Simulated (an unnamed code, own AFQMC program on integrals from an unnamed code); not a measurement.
# CH₂N (quartet): AFQMC on the coupled-cluster ladder at scale of all distances = 1.102, cc-pVDZ, part 2 of 2

unnamed code, Gaussian basis, and an in-house AFQMC program on its integrals; all values are calculated; cc-pVDZ, frozen cores.

**9. CCSDT(Q) on UHF**

Contents of in.yaml:

```yaml
crystal:
  periodic: [false, false, false]
  atoms:
    - {symbol: N, position_ang: [-0.034714, 0.000001, 0.854637]}
    - {symbol: C, position_ang: [0.078037, -0.000001, -0.775351]}
    - {symbol: H, position_ang: [-0.223751, -1.025065, -1.318596]}
    - {symbol: H, position_ang: [-0.223752, 1.025062, -1.318599]}
basis:
  gaussian: {orbitals: cc-pVDZ}
magnetization: {spin_polarized: true, initial_magnetization: 3}
correlation: {method: ccsdt_q, electrons: outside_noble_gas}
```

On the command line:

```console
$ dft run in.yaml --threads 1 --pin off --events-out ev --progress --plain --max-ram 1382MiB
```

The log of the run, cut to the lines that bear on the results:

```text
Functional definition: HF
  name "HF"
  cite "Fock, Z. Phys. 61, 126 (1930) doi:10.1007/BF01340294"
  parent pbe
[...]
697 factors; integrals over basis functions are off by at most 1.6e-7 eV
[...]
mean field -2539.54744819 eV, -93.3266473539 hartree, gradient 2.6e-6 eV, S^2 3.771694; 1 other end points of the search recorded, 0 dependent functions left out
determinant -2539.54744819 eV, -93.3266473539 hartree, with singles and doubles -2546.36657256 eV, -93.5772455524 hartree
determinant -2536.57175505 eV, -93.2172926478 hartree, with singles and doubles -2543.69104786 eV, -93.4789218333 hartree
2 core orbitals not correlated: weight in the atoms' cores, before any rotation towards them, 1.000 or more for the frozen orbitals, at most 0.000 for the correlated occupied ones
reference -2539.54744819 eV, -93.3266473539 hartree; 7, 4 occupied and 29, 32 virtual orbitals, 697 factors
second order -5.79119114 eV of doubles, -0.00000000 eV of singles
cycle   1  -6.49989742 eV  change   -7.1e-1 eV  update   6.7e-2
[...]
cycle  19  -7.01832801 eV  change   -7.1e-7 eV  update   1.1e-6
perturbative correction -0.01113144 eV, -0.0004090730 hartree
Total energy: -2546.57690764 eV, -93.5849752240 hartree
```

Wall time 36 s (1 thread of Intel Xeon Platinum 8259CL at 2.50GHz (Skylake/Cascade Lake), shared host); peak memory 0.34 GiB.

From the report: ⟨S²⟩ of the determinant 3.772 (pure quartet: 3.75); correlation -7.0295 eV; T1 0.014; largest double amplitude 0.07.

**10. Phaseless AFQMC, CISD trial on UHF**

It reads the integrals that the CCSD(T) run on this determinant wrote.

On the command line:

```console
$ afqmc ham --method phaseless --trial cisd --walkers 60 --populations 1 --least-time 40 --time-step 0.005 --steps-per-block 50 --equilibration-blocks 28 --max-blocks 300 --target-error 0.0004 --factor-cut 1e-05 --start spin_pure --seed 4543 --release-times 0.24,0.51,0.99,1.62,2.4 --release-step 0.03 --release-every 4 --taylor-order 6
```

The log of the run:

```text
orbitals 36  electrons 7 4  factors 272 of 359
reference energy -93.32664639 Eh
CCSD correlation -0.25062838 Eh in 15 cycles, weight of the determinant in the CISD state 0.8964
energy of the start -93.576679 Eh
 block  time / (1/Eh)  mean weight  energy / Eh
     1     0.250  0.9973  -93.574019
     2     0.500  1.0007  -93.576600
     3     0.750  0.9958  -93.580752
     4     1.000  0.9992  -93.578831
     5     1.250  1.0007  -93.581426
     6     1.500  1.0038  -93.582178
     7     1.750  0.9984  -93.581871
     8     2.000  0.9988  -93.581423
     9     2.250  1.0014  -93.586933
    10     2.500  0.9973  -93.584089
    11     2.750  0.9995  -93.587187
    16     4.000  1.0005  -93.581534
    21     5.250  1.0026  -93.586362
    26     6.500  0.9990  -93.577696
    31     7.750  1.0016  -93.581179
    36     9.000  1.0039  -93.581046
    41    10.250  0.9972  -93.583755
    46    11.500  0.9999  -93.582678
    51    12.750  0.9998  -93.579450
    56    14.000  1.0022  -93.583927
    61    15.250  0.9985  -93.580460
    66    16.500  0.9994  -93.581913
    71    17.750  0.9983  -93.588606
    76    19.000  1.0028  -93.590834
    81    20.250  1.0028  -93.579725
    86    21.500  1.0027  -93.584829
    91    22.750  1.0011  -93.587652
    96    24.000  1.0005  -93.583797
   101    25.250  0.9991  -93.585815
   106    26.500  1.0000  -93.580707
   111    27.750  1.0007  -93.594965
   116    29.000  0.9983  -93.585540
   121    30.250  1.0000  -93.589519
   126    31.500  0.9971  -93.584974
   131    32.750  1.0016  -93.580351
   136    34.000  0.9988  -93.588182
   141    35.250  1.0014  -93.577967
   146    36.500  0.9987  -93.582665
   151    37.750  1.0011  -93.579472
   156    39.000  1.0019  -93.587097
   161    40.250  1.0032  -93.585144
   166    41.500  1.0012  -93.577684
   171    42.750  1.0021  -93.586816
   176    44.000  0.9993  -93.583231
   181    45.250  1.0016  -93.581568
   186    46.500  1.0020  -93.592301
   191    47.750  0.9995  -93.584072
   196    49.000  0.9999  -93.587874
   201    50.250  1.0020  -93.589316
   206    51.500  1.0019  -93.582418
blocks merged  error / Eh  count
     1  0.000293  180
     2  0.000342  90
     4  0.000369  45
     8  0.000394  22
    16  0.000477  11
released: time / (1/Eh)  energy / Eh  error  mean overlap
  0.24  -93.585222  0.000452  0.9946
  0.51  -93.585403  0.000385  0.9886
  0.99  -93.585103  0.000409  0.9860
  1.62  -93.584534  0.000600  0.9989
  2.40  -93.584829  0.000640  0.9857
energy -93.585016 +/- 0.000394 Eh
```

Hardware: 1 thread of Intel Xeon Platinum 8259CL at 2.50GHz (Skylake/Cascade Lake), shared host.

Energy -2546.5780 ± 0.0107 eV. Caveats: constraint bias not in the error. The error still grows with block length (0.0100 to 0.0130 eV), so the bar may be too small.

**11. Phaseless AFQMC, single-determinant trial on UHF**

It reads the integrals that the CCSD(T) run on this determinant wrote.

On the command line:

```console
$ afqmc ham --method phaseless --trial hf --walkers 120 --populations 1 --least-time 40 --time-step 0.005 --steps-per-block 20 --equilibration-blocks 112 --max-blocks 600 --target-error 0.0012000000000000001 --factor-cut 1e-05 --start spin_pure --seed 7780 --taylor-order 6
```

The log of the run:

```text
orbitals 36  electrons 7 4  factors 272 of 359
reference energy -93.32664639 Eh
CCSD correlation -0.25062838 Eh in 15 cycles, weight of the determinant in the CISD state 0.8964
energy of the start -93.327130 Eh
 block  time / (1/Eh)  mean weight  energy / Eh
     1     0.100  1.0030  -93.385594
     2     0.200  1.0023  -93.432574
     3     0.300  0.9997  -93.467231
     4     0.400  1.0024  -93.503703
     5     0.500  1.0025  -93.522404
     6     0.600  1.0018  -93.555613
     7     0.700  1.0023  -93.555609
     8     0.800  0.9995  -93.549480
     9     0.900  1.0014  -93.557204
    10     1.000  1.0007  -93.557661
    18     1.800  1.0005  -93.569804
    35     3.500  0.9992  -93.581993
    52     5.200  1.0003  -93.556887
    69     6.900  0.9995  -93.598796
    86     8.600  0.9982  -93.583575
   103    10.300  0.9977  -93.582280
   120    12.000  0.9993  -93.571043
   137    13.700  1.0002  -93.576102
   154    15.400  1.0000  -93.567254
   171    17.100  0.9999  -93.560872
   188    18.800  0.9970  -93.568081
   205    20.500  1.0014  -93.613184
   222    22.200  0.9990  -93.578084
   239    23.900  1.0020  -93.568970
   256    25.600  0.9995  -93.567187
   273    27.300  1.0005  -93.597885
   290    29.000  0.9970  -93.605932
   307    30.700  0.9978  -93.570340
   324    32.400  0.9986  -93.578593
   341    34.100  1.0002  -93.561002
   358    35.800  1.0003  -93.596337
   375    37.500  0.9989  -93.562125
   392    39.200  0.9981  -93.559009
   409    40.900  1.0004  -93.587436
   426    42.600  0.9994  -93.582110
   443    44.300  0.9992  -93.590841
   460    46.000  1.0001  -93.571989
   477    47.700  0.9982  -93.574333
   494    49.400  1.0017  -93.559606
   511    51.100  1.0008  -93.591749
   528    52.800  0.9979  -93.576409
   545    54.500  0.9985  -93.600583
   562    56.200  0.9981  -93.543213
   579    57.900  0.9983  -93.594162
   596    59.600  0.9990  -93.565384
   613    61.300  1.0017  -93.598167
   630    63.000  1.0000  -93.566769
   647    64.700  1.0012  -93.584504
   664    66.400  1.0002  -93.571206
   681    68.100  0.9997  -93.557596
   698    69.800  1.0015  -93.568209
blocks merged  error / Eh  count
     1  0.000721  600
     2  0.000953  300
     4  0.001239  150
     8  0.001460  75
    16  0.001721  37
    32  0.001757  18
    64  0.001591  9
energy -93.580412 +/- 0.001757 Eh
```

Energy -2546.4527 ± 0.0478 eV. Caveats: constraint bias not in the error.

**12. Free-projection AFQMC, CISD trial on UHF**

It reads the integrals that the CCSD(T) run on this determinant wrote.

On the command line:

```console
$ afqmc ham --method free --trial cisd --walkers 60 --time-step 0.03 --max-blocks 80 --target-error 0.0004 --factor-cut 1e-05 --seed 5561 --times 0,0.21,0.42,0.81,1.2,1.8,2.4,3 --taylor-order 8
```

The log of the run:

```text
orbitals 36  electrons 7 4  factors 272 of 359
reference energy -93.32664639 Eh
CCSD correlation -0.25062838 Eh in 15 cycles, weight of the determinant in the CISD state 0.8964
repeat  energy at the last time / Eh  error
    10  -93.585172  0.001832
    20  -93.583878  0.001217
    30  -93.584561  0.000973
    40  -93.584771  0.000812
    50  -93.584455  0.000669
    60  -93.584358  0.000607
    70  -93.584537  0.000553
    80  -93.584776  0.000504
time / (1/Eh)  energy / Eh  error  mean overlap
  0.00  -93.577199  0.000155  1.1153
  0.21  -93.581111  0.000189  1.1183
  0.42  -93.582782  0.000215  1.1202
  0.81  -93.583936  0.000223  1.1301
  1.20  -93.584507  0.000250  1.1361
  1.80  -93.585409  0.000327  1.1111
  2.40  -93.585746  0.000409  1.0736
  3.00  -93.584776  0.000504  1.1010
energy -93.584776 +/- 0.000504 Eh
```

Energy -2546.5715 ± 0.0137 eV. Caveats: remainder of the start not in the error.

**13. AFQMC on the ladder**

On the UHF determinant, counted from CCSDT(Q) (a yardstick, not exact):

| level | energy (eV) | from CCSDT(Q) (kcal/mol) | statistical error (kcal/mol) |
| --- | --- | --- | --- |
| HF | -2539.5474 | +162.10 |  |
| MP2 | -2545.3386 | +28.56 |  |
| CCSD | -2546.3674 | +4.83 |  |
| CCSD(T) | -2546.5360 | +0.94 |  |
| CCSDT(Q) | -2546.5769 | 0.00 |  |
| Phaseless AFQMC, CISD trial, step 0.005, 60 walkers | -2546.5780 | -0.03 | 0.25 |
| Phaseless AFQMC, single-determinant trial, step 0.005, 120 walkers | -2546.4527 | +2.86 | 1.10 |
| Free-projection AFQMC, CISD trial, step 0.03, 60 walkers | -2546.5715 | +0.13 | 0.32 |

The functionals' totals stand on their own zeros and serve differences with other points: PBE -2549.887 eV; r2SCAN -2551.909 eV; PBE0 -2550.205 eV; B3LYP -2553.251 eV; wB97M-V -2551.891 eV; B2PLYP -2550.550 eV.

**14. What came out**

This closing draws on all 2 parts.

```
                                                      quantity                  value
                                  CCSD(T) on UHF from CCSDT(Q)         +0.94 kcal/mol
              Phaseless AFQMC, CISD trial on UHF from CCSDT(Q)  -0.03 ± 0.25 kcal/mol
Phaseless AFQMC, single-determinant trial on UHF from CCSDT(Q)  +2.86 ± 1.10 kcal/mol
        Free-projection AFQMC, CISD trial on UHF from CCSDT(Q)  +0.13 ± 0.32 kcal/mol
```

On UHF the phaseless walk with the CISD trial lies -0.03 kcal/mol from CCSDT(Q), within three error bars. Free projection has no constraint; at the last time it gives +0.13 ± 0.32 kcal/mol, and from a start that isn't spin pure other spins can mix in. Error bars are statistical and leave out the constraint, the time step and what remains of the start.
